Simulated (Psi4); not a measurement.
**HBS (hydrogen boron sulfide) at M06-L/def2-TZVPPD**

Aim: the vertical singlet–triplet gap of HBS (hydrogen boron sulfide) at M06-L/def2-TZVPPD, from 2 runs. The job is set up through a Python script.

The calculation is run with Psi4 1.11.

**Measured values to compare with.**

From NIST CCCBDB, for the gas: dipole moment 1.3 D.

The runs below are set against these values where they give the same quantity.

## Step 1: Starting point

HBS has 3 atoms, charge 0, and is taken as a singlet. As SMILES, `B=S`. The coordinates come from a PBE0-D4/def2-TZVP relaxation.

Bond lengths: B1–S2 1.598 Å, B1–H3 1.175 Å. Angles: S2–B1–H3 180.0°.

## Step 2: Energy and gradient at M06-L/def2-TZVPPD

job.py reads:

```python
import psi4

psi4.set_memory('2200 MB')
psi4.set_num_threads(1)
psi4.set_output_file('run.log', False)

molecule = psi4.geometry("""
0 1
B     -0.038660    -0.014560     0.134750
S      0.399170     0.147640    -1.393290
H     -0.360510    -0.133080     1.258530
units angstrom
symmetry c1
no_reorient
no_com
""")

psi4.set_options({
    'basis': 'def2-TZVPPD',
    'reference': 'rks',
    'puream': True,
    'e_convergence': 1e-09,
    'd_convergence': 1e-08,
    'scf_type': 'pk',
    'dft_radial_points': 99,
    'dft_spherical_points': 590,
})

e_tot, wfn = psi4.gradient("m06-l", return_wfn=True)
psi4.oeprop(wfn, "QUADRUPOLE", "DIPOLE", "MAYER_INDICES")
print('gradient / Eh bohr^-1')
print(e_tot.np.round(6))
print(f'energy = {wfn.energy():.10f} Eh')
```

On the command line:

```console
python job.py
```

run.log:

```text
[...]
  Running in c1 symmetry.
[...]
  Nuclear repulsion =   31.801084826958359
[...]
  Multiplicity = 1
[...]
  Nalpha       = 11
  Nbeta        = 11
[...]
    Number of basis functions: 105
[...]
   @RKS iter   1:  -423.52161471495401   -2.78490e-01   5.25281e-03 DIIS/ADIIS
[...]
   @RKS iter  11:  -423.66589345265004   -3.24007e-12   3.84227e-09 DIIS
[...]
    Orbital Energies [Eh]
    ---------------------
    Doubly Occupied:
       1A    -88.520513     2A     -7.885463     3A     -6.699950
       4A     -5.792481     5A     -5.791615     6A     -5.791615
       7A     -0.691944     8A     -0.447981     9A     -0.349033
      10A     -0.279883    11A     -0.279883
[...]
  @RKS Final Energy:  -423.66589345265004
   => Energetics <=
    Nuclear Repulsion Energy =             31.8010848269583590
    One-Electron Energy =                -646.8045687649276942
    Two-Electron Energy =                 221.4494877999737241
    DFT Exchange-Correlation Energy =     -30.1118973146544100
    Empirical Dispersion Energy =           0.0000000000000000
    VV10 Nonlocal Energy =                  0.0000000000000000
    Total Energy =                       -423.6658934526500389
[...]
  -Total Gradient:
     Atom            X                  Y                   Z
    ------   -----------------  -----------------  -----------------
       1        0.001224054880     0.000413291391    -0.004300909560
       2        0.000084756894     0.000046983544    -0.000284585955
       3       -0.001335506301    -0.000470372982     0.004678509983
[...]
 Multipole Moments:
 ------------------------------------------------------------------------------------
     Multipole            Electronic (a.u.)      Nuclear  (a.u.)        Total (a.u.)
 ------------------------------------------------------------------------------------
 L = 1.  Multiply by 2.5417464519 to convert [e a0] to [Debye]
 Dipole X            :        -11.1537264           11.0226024           -0.1311240
 Dipole Y            :         -4.1235096            4.0749298           -0.0485797
 Dipole Z            :         38.9331286          -38.4755042            0.4576244
 Magnitude           :                                                    0.4785118
 L = 2.  Multiply by 1.3450342976 to convert [e a0^2] to [Debye ang]
 Quadrupole XX       :        -23.9191749            9.5948350          -14.3243398
 Quadrupole XY       :         -3.5366078            3.5486616            0.0120539
[...]
```

On the terminal:

```text
gradient / Eh bohr^-1
[[ 1.224e-03  4.130e-04 -4.301e-03]
 [ 8.500e-05  4.700e-05 -2.850e-04]
 [-1.336e-03 -4.700e-04  4.679e-03]]
energy = -423.6658934527 Eh
```

It took 15 s on 1 thread of Intel Xeon 6975P-C (Granite Rapids), shared host; peak memory 1 GiB.

## Step 3: The triplet

calc.py reads:

```python
import psi4

psi4.set_memory(2200000000)
psi4.set_num_threads(1)
psi4.set_output_file('output.dat', False)

m = psi4.geometry("""
0 3
B     -0.07305681    -0.02751441     0.25464060
S      0.75432198     0.27899917    -2.63293651
H     -0.68126517    -0.25148475     2.37827702
units bohr
symmetry c1
""")

psi4.set_options({
    'basis': 'def2-TZVPPD',
    'reference': 'uks',
    'puream': True,
    'e_convergence': 1e-09,
    'd_convergence': 1e-08,
    'scf_type': 'pk',
    'dft_radial_points': 99,
    'dft_spherical_points': 590,
    'maxiter': 100,
})

energy_value, wavefunction = psi4.gradient('m06-l', return_wfn=True)
psi4.oeprop(wavefunction, 'QUADRUPOLE', 'LOWDIN_CHARGES', 'DIPOLE')
print('gradient / Eh bohr^-1')
print(energy_value.np.round(6))
print(f'energy = {wavefunction.energy():.10f} Eh')
```

On the command line:

```console
python calc.py
```

output.dat:

```text
[...]
  Running in c1 symmetry.
[...]
  Nuclear repulsion =   31.801084817391228
[...]
  Multiplicity = 3
[...]
  Nalpha       = 12
  Nbeta        = 10
[...]
    Number of basis functions: 105
[...]
   @UKS iter   1:  -423.32027877534330   -7.71574e-02   5.14974e-03 DIIS/ADIIS
[...]
   @UKS iter  14:  -423.49674668616933   -5.40012e-12   8.15907e-09 DIIS
[...]
   @S^2 Observed:                2.014412324E+00
[...]
    Orbital Energies [Eh]
    ---------------------
    Alpha Occupied:
       1A    -88.577521     2A     -7.938586     3A     -6.661201
       4A     -5.856280     5A     -5.843718     6A     -5.841828
       7A     -0.752552     8A     -0.446032     9A     -0.368364
      10A     -0.351692    11A     -0.317440    12A     -0.111020
    Alpha Virtual:
      13A     -0.068622    14A     -0.003095    15A      0.015480
      16A      0.019400    17A      0.028097    18A      0.049078
      19A      0.088378    20A      0.108694    21A      0.110594
      22A      0.132106    23A      0.132743    24A      0.155496
      25A      0.169331    26A      0.187455    27A      0.194751
[...]
  @UKS Final Energy:  -423.49674668616933
   => Energetics <=
    Nuclear Repulsion Energy =             31.8010848173912279
    One-Electron Energy =                -646.0058488087818205
    Two-Electron Energy =                 220.8489394419906375
    DFT Exchange-Correlation Energy =     -30.1409221367694222
    Empirical Dispersion Energy =           0.0000000000000000
    VV10 Nonlocal Energy =                  0.0000000000000000
    Total Energy =                       -423.4967466861693310
[...]
  -Total Gradient:
     Atom            X                  Y                   Z
    ------   -----------------  -----------------  -----------------
       1        0.123076959359     0.012836183398     0.000001884076
       2       -0.116238474613    -0.012092963177    -0.000000798992
       3       -0.006928547769    -0.000752494172    -0.000001085662
[...]
 Multipole Moments:
 ------------------------------------------------------------------------------------
     Multipole            Electronic (a.u.)      Nuclear  (a.u.)        Total (a.u.)
 ------------------------------------------------------------------------------------
 L = 1.  Multiply by 2.5417464519 to convert [e a0] to [Debye]
 Dipole X            :          1.2286423           -1.0652455            0.1633968
 Dipole Y            :          0.1270431           -0.1098396            0.0172035
 Dipole Z            :          0.0000060            0.0000000            0.0000060
 Magnitude           :                                                    0.1642999
 L = 2.  Multiply by 1.3450342976 to convert [e a0^2] to [Debye ang]
 Quadrupole XX       :        -68.7647066           53.7134613          -15.0512453
 Quadrupole XY       :         -5.6337005            5.5688976           -0.0648029
[...]
```

On the terminal:

```text
gradient / Eh bohr^-1
[[ 1.23077e-01  1.28360e-02  2.00000e-06]
 [-1.16238e-01 -1.20930e-02 -1.00000e-06]
 [-6.92900e-03 -7.52000e-04 -1.00000e-06]]
energy = -423.4967466862 Eh
```

It took 25 s on 1 thread of Intel Xeon 6975P-C (Granite Rapids), shared host; peak memory 1 GiB.

## Step 4: Results

Level: M06-L/def2-TZVPPD.

```
                                        quantity          value
                           singlet: total energy  -423.66589 Eh
                          singlet: dipole moment         1.22 D
                            singlet: HOMO energy       -7.62 eV
                            singlet: LUMO energy       -1.84 eV
                          singlet: HOMO–LUMO gap        5.78 eV
               singlet: largest force on an atom     0.251 eV/Å
                           triplet: total energy  -423.49675 Eh
                          triplet: dipole moment         0.42 D
     triplet: HOMO energy (highest over α and β)       -3.02 eV
                                   triplet: ⟨S²⟩          2.014
               triplet: largest force on an atom     6.363 eV/Å
vertical energy of the triplet above the singlet       4.603 eV
```

What this shows: At this shape the triplet lies 4.60 eV (106 kcal/mol) above the singlet. The largest force (singlet) is 0.25 eV/Å: the shape isn't a stationary point for this species at this level. At M06-L/def2-TZVPPD: Experiment gives 1.30 D for the dipole moment (NIST CCCBDB), so the computed value is 0.08 D (6 %) too low.
